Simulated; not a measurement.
Pb (fcc (Cu type)): measured values beside static-lattice DFT from the program (plane waves, PAW), each functional on its own relaxed cell.

Basis and source of the measured values:
- a, V: static lattice; 0 K; as given in Gábor I. Csonka, John P. Perdew, Adrienn Ruzsinszky et al., Physical Review B (2009), arXiv:0903.4037
- B₀: static lattice; 0 K; corrected for temperature and zero-point phonon effects; as given in H. Levämäki, M. P. J. Punkkinen, K. Kokko et al., Physical Review B (2014), arXiv:1402.3671
- C11, C12, C44: temperature not stated; as given in Tobias Brink, Lena Langenohl, Hanna Bishara et al., Physical review. B. (2023), arXiv:2211.14170

```json
[
 {"quantity": "a (Å)", "measured": "4.902", "LDA": "4.882", "PBE": "5.041", "PBE+D3(BJ)": "4.959", "PBEsol": "4.935", "r²SCAN": "4.996", "r²SCAN+D4": "[?]"},
 {"quantity": "V (Å³/atom)", "measured": "29.45", "LDA": "29.08", "PBE": "32.03", "PBE+D3(BJ)": "30.49", "PBEsol": "30.05", "r²SCAN": "31.18", "r²SCAN+D4": "[?]"},
 {"quantity": "B₀ (GPa)", "measured": "47.0", "LDA": "52.6", "PBE": "39.6", "PBE+D3(BJ)": "–", "PBEsol": "–", "r²SCAN": "–", "r²SCAN+D4": "–"},
 {"quantity": "C11 (GPa)", "measured": "50.0", "LDA": "59.5", "PBE": "47.2", "PBE+D3(BJ)": "–", "PBEsol": "–", "r²SCAN": "–", "r²SCAN+D4": "–"},
 {"quantity": "C12 (GPa)", "measured": "42.0", "LDA": "48.2", "PBE": "35.5", "PBE+D3(BJ)": "–", "PBEsol": "–", "r²SCAN": "–", "r²SCAN+D4": "–"},
 {"quantity": "C44 (GPa)", "measured": "15.0", "LDA": "19.5", "PBE": "16.3", "PBE+D3(BJ)": "–", "PBEsol": "–", "r²SCAN": "–", "r²SCAN+D4": "–"}
]
```

Q: What belongs in the gaps?

A: 
- a (Å), r²SCAN+D4: 4.972
- V (Å³/atom), r²SCAN+D4: 30.72

Errors where the measurement is reduced to the static lattice: a: LDA -0.4 %, PBE 2.8 %, PBE+D3(BJ) 1.2 %, PBEsol 0.7 %, r²SCAN 1.9 %, r²SCAN+D4 1.4 %; V: LDA -1.2 %, PBE 8.8 %, PBE+D3(BJ) 3.5 %, PBEsol 2.0 %, r²SCAN 5.9 %, r²SCAN+D4 4.3 %; B₀: LDA 11.8 %, PBE -15.7 %.

Where the basis is not the static lattice, differences also hold thermal and zero-point effects, which the calculations leave out.

All cells were relaxed under the symmetry of their starts (and spin orders); stability against distortions was not tested throughout. Spin–orbit coupling is left out wherever it is not named.

Potentials: the earlier of the program's two PAW sets. The files were generated under PBE; for other functionals the program regenerates the frozen cores, and for LDA and PBEsol the local potential too.

The program is a plane-wave DFT code.
